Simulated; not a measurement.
# N2 (singlet): PBE-QIDH, RKS PBE0, RPA-PBE over a scan of the distance N1–N2, 6-31G

How well do these functionals follow the top wave-function level for N2 (singlet) over a scan of the distance N1–N2?

Computed with an electronic-structure code, Gaussian basis. Level: 6-31G, all electrons in the functionals, frozen cores in the correlation of double hybrids and RPA.

The runs, in order: PBE-QIDH, RKS PBE0, RPA-PBE, at 0.854 Å; 0.997 Å; 1.089 Å; 1.201 Å; 1.349 Å; 1.521 Å; 1.708 Å; 1.988 Å; 2.428 Å; 2.972 Å; 3.784 Å (not every functional at every point).

23 further runs of the same task are left out: 15 that didn't finish, 8 set aside as unsound or not needed.

**1. The system**

The geometry derives from a PBE0/def2-TZVP stationary point (not a proven minimum). One bond is set to the value named and the two fragments are kept rigid.

2 atoms, charge 0, spin multiplicity 1.

Atoms are counted from 1 here; the program's logs count them from 0.

Bond lengths: N1–N2 1.089 Å.

No dispersion term is added.

The geometry shown and the zero of energy belong to the point 1.089 Å. The yardstick, FCI, and other wave-function levels (R restricted, U unrestricted, valence and pair active spaces) come from earlier runs.

**2. PBE-QIDH, 0.854 Å**

File in.yaml:

```yaml
crystal:
  periodic: [false, false, false]
  atoms:
    - {symbol: N, position_ang: [0.000000, 0.000000, 0.000000]}
    - {symbol: N, position_ang: [0.000000, 0.000000, 0.854000]}
basis:
  gaussian: {orbitals: 6-31G}
hamiltonian: {xc: {name: PBE-QIDH}}
correlation: {electrons: outside_noble_gas}
```

Started as:

```
$ dft run in.yaml --threads 1 --pin off --events-out ev --progress --plain --max-ram 2393MiB
```

Output (excerpt; [...] marks lines left out):

```text
Functional definition: PBE-QIDH
  name "PBE-QIDH"
  cite "Brémond, Sancho-García, Pérez-Jiménez & Adamo, J. Chem. Phys. 141, 031101 (2014) doi:10.1063/1.4890314"
  cite "Perdew, Burke & Ernzerhof, Phys. Rev. Lett. 77, 3865 (1996) doi:10.1103/PhysRevLett.77.3865"
[...]
266 factors; integrals over basis functions are off by at most 7.1e-5 eV
[...]
a density is far from that of the atoms, so the factors are made again for it
294 factors; integrals over basis functions are off by at most 2.4e-5 eV
[...]
mean field -2961.74668934 eV, -108.8421832892 hartree, gradient 1.8e-6 eV, S^2 0.000000; 1 other end points of the search recorded, 0 dependent functions left out
2 core orbitals not correlated: weight in the atoms' cores, before any rotation towards them, 1.000 or more for the frozen orbitals, at most 0.000 for the correlated occupied ones
reference -2961.74669140 eV, -108.8421833649 hartree; 5, 5 occupied and 11, 11 virtual orbitals, 294 factors
second order -5.25505633 eV of doubles, -0.00000000 eV of singles
Total energy: -2963.49837684 eV, -108.9065566176 hartree
```

Run time: 0.45 s. Hardware: 1 thread of Arm Neoverse V1, shared host.

**3. PBE-QIDH, 0.997 Å**

in.yaml, as its differences from that of step 2:

```diff
@@ -4,3 +4,3 @@
     - {symbol: N, position_ang: [0.000000, 0.000000, 0.000000]}
-    - {symbol: N, position_ang: [0.000000, 0.000000, 0.854000]}
+    - {symbol: N, position_ang: [0.000000, 0.000000, 0.997000]}
 basis:
```

Launched as before.

Output (excerpt; [...] marks lines left out):

```text
Functional definition: PBE-QIDH
  name "PBE-QIDH"
  cite "Brémond, Sancho-García, Pérez-Jiménez & Adamo, J. Chem. Phys. 141, 031101 (2014) doi:10.1063/1.4890314"
  cite "Perdew, Burke & Ernzerhof, Phys. Rev. Lett. 77, 3865 (1996) doi:10.1103/PhysRevLett.77.3865"
[...]
268 factors; integrals over basis functions are off by at most 1.0e-4 eV
[...]
mean field -2969.81474688 eV, -109.1386789351 hartree, gradient 2.6e-6 eV, S^2 0.000000; 0 other end points of the search recorded, 0 dependent functions left out
2 core orbitals not correlated: weight in the atoms' cores, before any rotation towards them, 1.000 or more for the frozen orbitals, at most 0.000 for the correlated occupied ones
reference -2969.81474922 eV, -109.1386790209 hartree; 5, 5 occupied and 11, 11 virtual orbitals, 268 factors
second order -6.49108039 eV of doubles, -0.00000000 eV of singles
Total energy: -2971.97844268 eV, -109.2181932891 hartree
```

Wall time 0.27 s (1 thread of Arm Neoverse V1, shared host).

**4. PBE-QIDH, 1.089 Å**

in.yaml, as its differences from that of step 3:

```diff
@@ -4,3 +4,3 @@
     - {symbol: N, position_ang: [0.000000, 0.000000, 0.000000]}
-    - {symbol: N, position_ang: [0.000000, 0.000000, 0.997000]}
+    - {symbol: N, position_ang: [0.000000, 0.000000, 1.089486]}
 basis:
```

The command is unchanged.

Output (excerpt; [...] marks lines left out):

```text
Functional definition: PBE-QIDH
  name "PBE-QIDH"
  cite "Brémond, Sancho-García, Pérez-Jiménez & Adamo, J. Chem. Phys. 141, 031101 (2014) doi:10.1063/1.4890314"
  cite "Perdew, Burke & Ernzerhof, Phys. Rev. Lett. 77, 3865 (1996) doi:10.1103/PhysRevLett.77.3865"
[...]
268 factors; integrals over basis functions are off by at most 1.3e-4 eV
[...]
mean field -2970.87252131 eV, -109.1775514285 hartree, gradient 5.3e-6 eV, S^2 0.000000; 0 other end points of the search recorded, 0 dependent functions left out
2 core orbitals not correlated: weight in the atoms' cores, before any rotation towards them, 1.000 or more for the frozen orbitals, at most 0.000 for the correlated occupied ones
reference -2970.87252383 eV, -109.1775515210 hartree; 5, 5 occupied and 11, 11 virtual orbitals, 268 factors
second order -7.44456478 eV of doubles, -0.00000000 eV of singles
Total energy: -2973.35404542 eV, -109.2687457575 hartree
```

It took 0.27 s on 1 thread of Arm Neoverse V1, shared host.

**5. PBE-QIDH, 1.201 Å**

File in.yaml:

```yaml
crystal:
  periodic: [false, false, false]
  atoms:
    - {symbol: N, position_ang: [0.000000, 0.000000, 0.000000]}
    - {symbol: N, position_ang: [0.000000, 0.000000, 1.201000]}
basis:
  gaussian: {orbitals: 6-31G}
magnetization: {spin_polarized: true, initial_magnetization: 0}
hamiltonian: {xc: {name: PBE-QIDH}}
correlation: {electrons: outside_noble_gas}
```

Launched as before.

Output (excerpt; [...] marks lines left out):

```text
Functional definition: PBE-QIDH
  name "PBE-QIDH"
  cite "Brémond, Sancho-García, Pérez-Jiménez & Adamo, J. Chem. Phys. 141, 031101 (2014) doi:10.1063/1.4890314"
  cite "Perdew, Burke & Ernzerhof, Phys. Rev. Lett. 77, 3865 (1996) doi:10.1103/PhysRevLett.77.3865"
[...]
269 factors; integrals over basis functions are off by at most 5.2e-5 eV
[...]
mean field -2970.12981576 eV, -109.1502575028 hartree, gradient 3.3e-6 eV, S^2 0.000000; 2 other end points of the search recorded, 0 dependent functions left out
2 core orbitals not correlated: weight in the atoms' cores, before any rotation towards them, 1.000 or more for the frozen orbitals, at most 0.000 for the correlated occupied ones
reference -2970.12981848 eV, -109.1502576030 hartree; 5, 5 occupied and 11, 11 virtual orbitals, 269 factors
second order -8.82284063 eV of doubles, -0.00000000 eV of singles
Total energy: -2973.07076536 eV, -109.2583354072 hartree
```

It took 0.45 s on 1 thread of Arm Neoverse V1, shared host.

From the report: ⟨S²⟩ of the determinant 0.000 (pure singlet: 0.00).

From 1.089 Å: +27.3 kJ/mol.

**6. PBE-QIDH, 1.349 Å**

in.yaml, as its differences from that of step 5:

```diff
@@ -4,3 +4,3 @@
     - {symbol: N, position_ang: [0.000000, 0.000000, 0.000000]}
-    - {symbol: N, position_ang: [0.000000, 0.000000, 1.201000]}
+    - {symbol: N, position_ang: [0.000000, 0.000000, 1.349000]}
 basis:
```

Same command.

Output (excerpt; [...] marks lines left out):

```text
Functional definition: PBE-QIDH
  name "PBE-QIDH"
  cite "Brémond, Sancho-García, Pérez-Jiménez & Adamo, J. Chem. Phys. 141, 031101 (2014) doi:10.1063/1.4890314"
  cite "Perdew, Burke & Ernzerhof, Phys. Rev. Lett. 77, 3865 (1996) doi:10.1103/PhysRevLett.77.3865"
[...]
269 factors; integrals over basis functions are off by at most 5.3e-5 eV
[...]
mean field -2968.28389163 eV, -109.0824210423 hartree, gradient 7.5e-6 eV, S^2 0.896369; 6 other end points of the search recorded, 0 dependent functions left out
2 core orbitals not correlated: weight in the atoms' cores, before any rotation towards them, 1.000 or more for the frozen orbitals, at most 0.000 for the correlated occupied ones
reference -2968.28389467 eV, -109.0824211541 hartree; 5, 5 occupied and 11, 11 virtual orbitals, 269 factors
second order -6.12059143 eV of doubles, -0.00000000 eV of singles
Total energy: -2970.32409182 eV, -109.1573970163 hartree
```

Wall time 1.1 s (1 thread of Arm Neoverse V1, shared host).

From the report: ⟨S²⟩ of the determinant 0.896 (pure singlet: 0.00). The determinant is far from a pure spin state, so its energy mixes those of several spin states (harmless only where they are near-degenerate, as at dissociation).

From 1.089 Å: +292.3 kJ/mol.

**7. PBE-QIDH, 1.521 Å**

in.yaml, as its differences from that of step 6:

```diff
@@ -4,3 +4,3 @@
     - {symbol: N, position_ang: [0.000000, 0.000000, 0.000000]}
-    - {symbol: N, position_ang: [0.000000, 0.000000, 1.349000]}
+    - {symbol: N, position_ang: [0.000000, 0.000000, 1.521000]}
 basis:
```

Same command.

Output (excerpt; [...] marks lines left out):

```text
Functional definition: PBE-QIDH
  name "PBE-QIDH"
  cite "Brémond, Sancho-García, Pérez-Jiménez & Adamo, J. Chem. Phys. 141, 031101 (2014) doi:10.1063/1.4890314"
  cite "Perdew, Burke & Ernzerhof, Phys. Rev. Lett. 77, 3865 (1996) doi:10.1103/PhysRevLett.77.3865"
[...]
267 factors; integrals over basis functions are off by at most 6.7e-5 eV
[...]
mean field -2966.70705284 eV, -109.0244732857 hartree, gradient 1.7e-6 eV, S^2 1.534953; 5 other end points of the search recorded, 0 dependent functions left out
2 core orbitals not correlated: weight in the atoms' cores, before any rotation towards them, 1.000 or more for the frozen orbitals, at most 0.000 for the correlated occupied ones
reference -2966.70705610 eV, -109.0244734056 hartree; 5, 5 occupied and 11, 11 virtual orbitals, 267 factors
second order -4.57744611 eV of doubles, -0.00000000 eV of singles
Total energy: -2968.23287147 eV, -109.0805460862 hartree
```

Wall time 1.1 s (1 thread of Arm Neoverse V1, shared host).

From the report: ⟨S²⟩ of the determinant 1.535 (pure singlet: 0.00). The determinant is far from a pure spin state, so its energy mixes those of several spin states (harmless only where they are near-degenerate, as at dissociation).

From 1.089 Å: +494.1 kJ/mol.

**8. PBE-QIDH, 1.708 Å**

in.yaml, as its differences from that of step 7:

```diff
@@ -4,3 +4,3 @@
     - {symbol: N, position_ang: [0.000000, 0.000000, 0.000000]}
-    - {symbol: N, position_ang: [0.000000, 0.000000, 1.521000]}
+    - {symbol: N, position_ang: [0.000000, 0.000000, 1.708000]}
 basis:
```

Launched as before.

Output (excerpt; [...] marks lines left out):

```text
Functional definition: PBE-QIDH
  name "PBE-QIDH"
  cite "Brémond, Sancho-García, Pérez-Jiménez & Adamo, J. Chem. Phys. 141, 031101 (2014) doi:10.1063/1.4890314"
  cite "Perdew, Burke & Ernzerhof, Phys. Rev. Lett. 77, 3865 (1996) doi:10.1103/PhysRevLett.77.3865"
[...]
264 factors; integrals over basis functions are off by at most 2.2e-4 eV
[...]
mean field -2965.74324614 eV, -108.9890540428 hartree, gradient 2.8e-6 eV, S^2 2.065709; 6 other end points of the search recorded, 0 dependent functions left out
2 core orbitals not correlated: weight in the atoms' cores, before any rotation towards them, 1.000 or more for the frozen orbitals, at most 0.000 for the correlated occupied ones
reference -2965.74324960 eV, -108.9890541697 hartree; 5, 5 occupied and 11, 11 virtual orbitals, 264 factors
second order -3.36819604 eV of doubles, -0.00000000 eV of singles
Total energy: -2966.86598161 eV, -109.0303138102 hartree
```

Run time: 1.2 s. Hardware: 1 thread of Arm Neoverse V1, shared host.

From the report: ⟨S²⟩ of the determinant 2.066 (pure singlet: 0.00). The determinant is far from a pure spin state, so its energy mixes those of several spin states (harmless only where they are near-degenerate, as at dissociation).

From 1.089 Å: +626.0 kJ/mol.

**9. PBE-QIDH, 1.988 Å**

in.yaml, as its differences from that of step 8:

```diff
@@ -4,3 +4,3 @@
     - {symbol: N, position_ang: [0.000000, 0.000000, 0.000000]}
-    - {symbol: N, position_ang: [0.000000, 0.000000, 1.708000]}
+    - {symbol: N, position_ang: [0.000000, 0.000000, 1.988000]}
 basis:
```

Same command.

Output (excerpt; [...] marks lines left out):

```text
Functional definition: PBE-QIDH
  name "PBE-QIDH"
  cite "Brémond, Sancho-García, Pérez-Jiménez & Adamo, J. Chem. Phys. 141, 031101 (2014) doi:10.1063/1.4890314"
  cite "Perdew, Burke & Ernzerhof, Phys. Rev. Lett. 77, 3865 (1996) doi:10.1103/PhysRevLett.77.3865"
[...]
264 factors; integrals over basis functions are off by at most 1.2e-4 eV
[...]
mean field -2965.40356460 eV, -108.9765709763 hartree, gradient 2.0e-6 eV, S^2 2.641973; 6 other end points of the search recorded, 0 dependent functions left out
2 core orbitals not correlated: weight in the atoms' cores, before any rotation towards them, 1.000 or more for the frozen orbitals, at most 0.000 for the correlated occupied ones
reference -2965.40356826 eV, -108.9765711107 hartree; 5, 5 occupied and 11, 11 virtual orbitals, 264 factors
second order -2.18042559 eV of doubles, -0.00000000 eV of singles
Total energy: -2966.13037679 eV, -109.0032808315 hartree
```

It took 1.1 s on 1 thread of Arm Neoverse V1, shared host.

From the report: ⟨S²⟩ of the determinant 2.642 (pure singlet: 0.00). The determinant is far from a pure spin state, so its energy mixes those of several spin states (harmless only where they are near-degenerate, as at dissociation).

From 1.089 Å: +697.0 kJ/mol.

**10. PBE-QIDH, 2.428 Å**

in.yaml, as its differences from that of step 9:

```diff
@@ -4,3 +4,3 @@
     - {symbol: N, position_ang: [0.000000, 0.000000, 0.000000]}
-    - {symbol: N, position_ang: [0.000000, 0.000000, 1.988000]}
+    - {symbol: N, position_ang: [0.000000, 0.000000, 2.428000]}
 basis:
```

Same command.

Output (excerpt; [...] marks lines left out):

```text
Functional definition: PBE-QIDH
  name "PBE-QIDH"
  cite "Brémond, Sancho-García, Pérez-Jiménez & Adamo, J. Chem. Phys. 141, 031101 (2014) doi:10.1063/1.4890314"
  cite "Perdew, Burke & Ernzerhof, Phys. Rev. Lett. 77, 3865 (1996) doi:10.1103/PhysRevLett.77.3865"
[...]
264 factors; integrals over basis functions are off by at most 2.3e-4 eV
[...]
mean field -2965.42280749 eV, -108.9772781393 hartree, gradient 2.3e-6 eV, S^2 2.924034; 6 other end points of the search recorded, 0 dependent functions left out
2 core orbitals not correlated: weight in the atoms' cores, before any rotation towards them, 1.000 or more for the frozen orbitals, at most 0.000 for the correlated occupied ones
reference -2965.42281141 eV, -108.9772782834 hartree; 5, 5 occupied and 11, 11 virtual orbitals, 264 factors
second order -1.73459409 eV of doubles, -0.00000000 eV of singles
Total energy: -2966.00100944 eV, -108.9985266691 hartree
```

It took 1.4 s on 1 thread of Arm Neoverse V1, shared host.

From the report: ⟨S²⟩ of the determinant 2.924 (pure singlet: 0.00). The determinant is far from a pure spin state, so its energy mixes those of several spin states (harmless only where they are near-degenerate, as at dissociation).

From 1.089 Å: +709.5 kJ/mol.

**11. PBE-QIDH, 2.972 Å**

in.yaml, as its differences from that of step 10:

```diff
@@ -4,3 +4,3 @@
     - {symbol: N, position_ang: [0.000000, 0.000000, 0.000000]}
-    - {symbol: N, position_ang: [0.000000, 0.000000, 2.428000]}
+    - {symbol: N, position_ang: [0.000000, 0.000000, 2.972000]}
 basis:
```

Same command.

Output (excerpt; [...] marks lines left out):

```text
Functional definition: PBE-QIDH
  name "PBE-QIDH"
  cite "Brémond, Sancho-García, Pérez-Jiménez & Adamo, J. Chem. Phys. 141, 031101 (2014) doi:10.1063/1.4890314"
  cite "Perdew, Burke & Ernzerhof, Phys. Rev. Lett. 77, 3865 (1996) doi:10.1103/PhysRevLett.77.3865"
[...]
264 factors; integrals over basis functions are off by at most 2.1e-4 eV
[...]
mean field -2965.42557186 eV, -108.9773797281 hartree, gradient 1.5e-6 eV, S^2 2.992316; 5 other end points of the search recorded, 0 dependent functions left out
2 core orbitals not correlated: weight in the atoms' cores, before any rotation towards them, 1.000 or more for the frozen orbitals, at most 0.000 for the correlated occupied ones
reference -2965.42557598 eV, -108.9773798795 hartree; 5, 5 occupied and 11, 11 virtual orbitals, 264 factors
second order -1.64658235 eV of doubles, -0.00000000 eV of singles
Total energy: -2965.97443676 eV, -108.9975501413 hartree
```

Wall time 1.3 s (1 thread of Arm Neoverse V1, shared host).

From the report: ⟨S²⟩ of the determinant 2.992 (pure singlet: 0.00). The determinant is far from a pure spin state, so its energy mixes those of several spin states (harmless only where they are near-degenerate, as at dissociation).

From 1.089 Å: +712.0 kJ/mol.

**12. PBE-QIDH, 3.784 Å**

in.yaml, as its differences from that of step 11:

```diff
@@ -4,3 +4,3 @@
     - {symbol: N, position_ang: [0.000000, 0.000000, 0.000000]}
-    - {symbol: N, position_ang: [0.000000, 0.000000, 2.972000]}
+    - {symbol: N, position_ang: [0.000000, 0.000000, 3.784000]}
 basis:
```

Launched as before.

Output (excerpt; [...] marks lines left out):

```text
Functional definition: PBE-QIDH
  name "PBE-QIDH"
  cite "Brémond, Sancho-García, Pérez-Jiménez & Adamo, J. Chem. Phys. 141, 031101 (2014) doi:10.1063/1.4890314"
  cite "Perdew, Burke & Ernzerhof, Phys. Rev. Lett. 77, 3865 (1996) doi:10.1103/PhysRevLett.77.3865"
[...]
264 factors; integrals over basis functions are off by at most 3.2e-4 eV
[...]
mean field -2965.41354439 eV, -108.9769377267 hartree, gradient 2.3e-6 eV, S^2 3.005044; 4 other end points of the search recorded, 0 dependent functions left out
2 core orbitals not correlated: weight in the atoms' cores, before any rotation towards them, 1.000 or more for the frozen orbitals, at most 0.000 for the correlated occupied ones
reference -2965.41354880 eV, -108.9769378891 hartree; 5, 5 occupied and 11, 11 virtual orbitals, 264 factors
second order -1.62810833 eV of doubles, -0.00000000 eV of singles
Total energy: -2965.95625158 eV, -108.9968818482 hartree
```

Run time: 2.1 s. Hardware: 1 thread of Arm Neoverse V1, shared host.

From the report: ⟨S²⟩ of the determinant 3.005 (pure singlet: 0.00). The determinant is far from a pure spin state, so its energy mixes those of several spin states (harmless only where they are near-degenerate, as at dissociation).

From 1.089 Å: +713.8 kJ/mol.

**13. RKS PBE0, 1.201 Å**

File in.yaml:

```yaml
crystal:
  periodic: [false, false, false]
  atoms:
    - {symbol: N, position_ang: [0.000000, 0.000000, 0.000000]}
    - {symbol: N, position_ang: [0.000000, 0.000000, 1.201000]}
basis:
  gaussian: {orbitals: 6-31G}
hamiltonian: {xc: {name: PBE0}}
```

The command is unchanged.

Output (excerpt; [...] marks lines left out):

```text
Functional definition: PBE0
  name "PBE0"
  cite "Adamo & Barone, J. Chem. Phys. 110, 6158 (1999) doi:10.1063/1.478522"
  cite "Perdew, Burke & Ernzerhof, Phys. Rev. Lett. 77, 3865 (1996) doi:10.1103/PhysRevLett.77.3865"
  parent pbe
[...]
269 factors; integrals over basis functions are off by at most 5.2e-5 eV
[...]
mean field -2974.97137928 eV, -109.3281816805 hartree, gradient 1.4e-5 eV, S^2 0.000000; 0 other end points of the search recorded, 0 dependent functions left out
reference -2974.97138569 eV, -109.3281819162 hartree; 7, 7 occupied and 11, 11 virtual orbitals, 269 factors
Total energy: -2974.97138569 eV, -109.3281819162 hartree
```

It took 0.21 s on 1 thread of Arm Neoverse V1, shared host.

**14. RKS PBE0, 1.349 Å**

File in.yaml:

```yaml
crystal:
  periodic: [false, false, false]
  atoms:
    - {symbol: N, position_ang: [0.000000, 0.000000, 0.000000]}
    - {symbol: N, position_ang: [0.000000, 0.000000, 1.349000]}
basis:
  gaussian: {orbitals: 6-31G}
hamiltonian: {xc: {name: PBE0}}
```

Same command.

Output (excerpt; [...] marks lines left out):

```text
Functional definition: PBE0
  name "PBE0"
  cite "Adamo & Barone, J. Chem. Phys. 110, 6158 (1999) doi:10.1063/1.478522"
  cite "Perdew, Burke & Ernzerhof, Phys. Rev. Lett. 77, 3865 (1996) doi:10.1103/PhysRevLett.77.3865"
  parent pbe
[...]
269 factors; integrals over basis functions are off by at most 5.3e-5 eV
[...]
mean field -2973.03554982 eV, -109.2570412599 hartree, gradient 2.7e-5 eV, S^2 0.000000; 0 other end points of the search recorded, 0 dependent functions left out
reference -2973.03555676 eV, -109.2570415152 hartree; 7, 7 occupied and 11, 11 virtual orbitals, 269 factors
Total energy: -2973.03555676 eV, -109.2570415152 hartree
```

It took 0.21 s on 1 thread of Arm Neoverse V1, shared host.

**15. RKS PBE0, 1.521 Å**

File in.yaml:

```yaml
crystal:
  periodic: [false, false, false]
  atoms:
    - {symbol: N, position_ang: [0.000000, 0.000000, 0.000000]}
    - {symbol: N, position_ang: [0.000000, 0.000000, 1.521000]}
basis:
  gaussian: {orbitals: 6-31G}
hamiltonian: {xc: {name: PBE0}}
```

The command is unchanged.

Output (excerpt; [...] marks lines left out):

```text
Functional definition: PBE0
  name "PBE0"
  cite "Adamo & Barone, J. Chem. Phys. 110, 6158 (1999) doi:10.1063/1.478522"
  cite "Perdew, Burke & Ernzerhof, Phys. Rev. Lett. 77, 3865 (1996) doi:10.1103/PhysRevLett.77.3865"
  parent pbe
[...]
267 factors; integrals over basis functions are off by at most 6.7e-5 eV
[...]
mean field -2970.33371061 eV, -109.1577505003 hartree, gradient 2.8e-5 eV, S^2 0.000000; 0 other end points of the search recorded, 0 dependent functions left out
reference -2970.33371805 eV, -109.1577507739 hartree; 7, 7 occupied and 11, 11 virtual orbitals, 267 factors
Total energy: -2970.33371805 eV, -109.1577507739 hartree
```

Run time: 0.21 s. Hardware: 1 thread of Arm Neoverse V1, shared host.

**16. RKS PBE0, 1.708 Å**

File in.yaml:

```yaml
crystal:
  periodic: [false, false, false]
  atoms:
    - {symbol: N, position_ang: [0.000000, 0.000000, 0.000000]}
    - {symbol: N, position_ang: [0.000000, 0.000000, 1.708000]}
basis:
  gaussian: {orbitals: 6-31G}
hamiltonian: {xc: {name: PBE0}}
```

The command is unchanged.

Output (excerpt; [...] marks lines left out):

```text
Functional definition: PBE0
  name "PBE0"
  cite "Adamo & Barone, J. Chem. Phys. 110, 6158 (1999) doi:10.1063/1.478522"
  cite "Perdew, Burke & Ernzerhof, Phys. Rev. Lett. 77, 3865 (1996) doi:10.1103/PhysRevLett.77.3865"
  parent pbe
[...]
264 factors; integrals over basis functions are off by at most 2.2e-4 eV
[...]
mean field -2967.62600564 eV, -109.0582441779 hartree, gradient 2.2e-5 eV, S^2 0.000000; 0 other end points of the search recorded, 0 dependent functions left out
reference -2967.62601349 eV, -109.0582444664 hartree; 7, 7 occupied and 11, 11 virtual orbitals, 264 factors
Total energy: -2967.62601349 eV, -109.0582444664 hartree
```

Run time: 0.21 s. Hardware: 1 thread of Arm Neoverse V1, shared host.

(Part 1 of 2 ends here.)
